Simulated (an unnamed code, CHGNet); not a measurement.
# Zinc-blende GaSb, formation enthalpy

Reference value: -0.22 eV/atom (measured, 298 K, not corrected to a static lattice; as tabulated in Zhang et al. (2018), doi:10.1038/s41524-018-0065-z).

### Question
What do CHGNet 0.3.0, LDA, PBE, PBE-D3(BJ), PBE-D4, rVV10, r²SCAN, r²SCAN+rVV10, HSE06, r²SCAN0, r²SCANh, Hartree–Fock give, and how far is each from the reference?

### Answer

| level (code) | value (eV/atom) | difference (eV/atom) |
|---|---|---|
| CHGNet 0.3.0 | -0.207 | +0.013 |
| LDA (unnamed code) | -0.126 | +0.094 |
| PBE (unnamed code) | -0.165 | +0.055 |
| PBE-D3(BJ) (unnamed code) | -0.110 | +0.110 |
| PBE-D4 (unnamed code) | -0.095 | +0.125 |
| rVV10 (unnamed code) | -0.145 | +0.075 |
| r²SCAN (unnamed code) | -0.236 | -0.016 |
| r²SCAN+rVV10 (unnamed code) | -0.207 | +0.013 |
| HSE06 (unnamed code) | -0.248 | -0.028 |
| r²SCAN0 (unnamed code) | -0.311 | -0.091 |
| r²SCANh (unnamed code) | -0.265 | -0.045 |
| Hartree–Fock (unnamed code) | -0.557 | -0.337 |

Once the reference is moved by up to 0.030 eV/atom (a margin picked here for doubts on the reference and the settings, and for temperature and zero-point motion) and values within 0.010 eV/atom count as equal, the nearest can be CHGNet 0.3.0 (+0.013 eV/atom), r²SCAN+rVV10 (+0.013 eV/atom), r²SCAN (-0.016 eV/atom), HSE06 (-0.028 eV/atom) or PBE (+0.055 eV/atom). Farthest off among them: Hartree–Fock (-0.337 eV/atom).

The reference isn't brought to a static lattice, while the calculations are for one, so the differences are not the levels' errors alone.  Density-functional levels without +SOC have no spin–orbit coupling, which shifts binding energies of heavy elements. CHGNet 0.3.0: the energies of CHGNet 0.3.0 can hold anion corrections fitted to measured formation enthalpies. HSE06: exact exchange on metals is sensitive to the k mesh and can open a false gap. HSE06: the run warned that the count of filled bands differs between k points. Each level is taken at its own relaxed cell. Cutoffs differ between the levels. The unnamed code's density-functional and Hartree–Fock values are scalar-relativistic unless marked +SOC, with PAW data made under PBE.

Machine-learned potentials (CHGNet 0.3.0) are trained on DFT data: a solid inside that data is no test of them.

Differences are worked out from the printed values.

The unnamed code is a program for electronic structure.
